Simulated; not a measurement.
# SiH4O (singlet): trial inputs and their diagnosis at scale of all distances = 1.000

2 inputs are run for SiH4O (singlet) as typed; the log has to tell whether the result can be used and what must change.

Method: the settings change from run to run; program: unnamed code, Gaussian basis.

25 further runs of the same task are left out: 24 that didn't finish, 1 set aside as unsound or not needed.

## (1) The system

The geometry derives from a PBE0/def2-TZVP stationary point (not a proven minimum). All distances are scaled together.

6 atoms, charge 0, spin multiplicity 1.

Atoms are counted from 1 here; the program's logs count them from 0.

Bond lengths: Si1–O2 1.648 Å, Si1–H3 1.489 Å, Si1–H4 1.481 Å, Si1–H5 1.489 Å, O2–H6 0.958 Å. Angles: O2–Si1–H3 111.7°, O2–Si1–H4 105.9°, O2–Si1–H5 111.7°, H3–Si1–H4 109.9°, H3–Si1–H5 107.9°, H4–Si1–H5 109.9°, Si1–O2–H6 117.8°.

## (2) Try 1

in.yaml

```yaml
crystal:
  periodic: [false, false, false]
  atoms:
    - {symbol: Si, position_ang: [0.000000, -0.024816, 0.560007]}
    - {symbol: O, position_ang: [0.000000, 0.096617, -1.083436]}
    - {symbol: H, position_ang: [1.203564, -0.746254, 1.057763]}
    - {symbol: H, position_ang: [0.000000, 1.365115, 1.069958]}
    - {symbol: H, position_ang: [-1.203564, -0.746254, 1.057763]}
    - {symbol: H, position_ang: [0.000000, -0.714756, -1.591887]}
basis:
  gaussian: {orbitals: cc-pVDZ}
correlation: {active_space: {window: {electrons: 2, orbitals: 2}, states: [{multiplicity: 1, irrep: Sigma, weights: [1]}]}}
scf: {lower_state_search: full}
```

Run with:

```bash
$ dft run in.yaml --threads 1 --pin off --events-out ev --progress --plain --max-ram 2393MiB
```

Output:

```text
Functional definition: HF
  name "HF"
  cite "Fock, Z. Phys. 61, 126 (1930) doi:10.1007/BF01340294"
  parent pbe
  exchange = exact_x
  correlation = 0
the irreps are read with x along [-0.000, 1.000, 0.000], y along [0.000, 0.000, -1.000] and z along [-1.000, -0.000, -0.000] of the geometry given
956 factors; integrals over basis functions are off by at most 1.9e-7 eV
mean field evaluation 1: about -9961.5429 eV, gradient 3.1e1 eV
mean field evaluation 2: about -9961.5460 eV, gradient 3.1e1 eV
mean field evaluation 4: about -9963.4958 eV, gradient 2.0e0 eV
mean field evaluation 8: about -9963.5114 eV, gradient 2.5e-4 eV
mean field -9963.51140841 eV, -366.1522907485 hartree, gradient 1.6e-6 eV, S^2 0.000000; 0 other end points of the search recorded, 0 dependent functions left out
reference -9963.51140841 eV, -366.1522907485 hartree; 13, 13 occupied and 39, 39 virtual orbitals, 956 factors
Error: the irrep Sigma is not accepted for these orbitals, which take A', A'', or 1 to 2
```

Wall time 0.54 s (1 thread of Arm Neoverse V1, shared host).

What is wrong: The run stopped with an error. The symmetry label isn't in the molecule's group. Fix: name an irrep that the log lists.

## (3) Try 2

in.yaml

```yaml
crystal:
  periodic: [false, false, false]
  atoms:
    - {symbol: Si, position_ang: [0.000000, 0.096617, -1.083436]}
    - {symbol: O, position_ang: [0.000000, 0.096617, -1.083436]}
    - {symbol: H, position_ang: [1.203564, -0.746254, 1.057763]}
    - {symbol: H, position_ang: [0.000000, 1.365115, 1.069958]}
    - {symbol: H, position_ang: [-1.203564, -0.746254, 1.057763]}
    - {symbol: H, position_ang: [0.000000, -0.714756, -1.591887]}
basis:
  gaussian: {orbitals: cc-pVDZ, point_charges: [{charge: 1.00, position_ang: [4.516, -0.973, 0.246]}]}
magnetization: {spin_polarized: false}
correlation: {method: bccd, electrons: outside_noble_gas, diis_vectors: 2}
accuracy: high
```

Launched as before.

Output:

```text
Error: two nuclei lie on one point
```

Wall time 0.03 s (1 thread of Arm Neoverse V1, shared host).

**Diagnosis.** The run was refused. One atom lies on top of another. The shortest distance is 0.00 Å, against 0.96 Å in the geometry of step 1. Fix: restore its position.

## (4) Summary

```
try                level                ended                                             cause    time
  1  CASSCF(2,2)/cc-pVDZ  stopped by an error  the symmetry label isn't in the molecule's group  0.54 s
  2  BCCD on RHF/cc-pVDZ              refused                   one atom lies on top of another  0.03 s
```

1 stopped by an error, 1 refused.
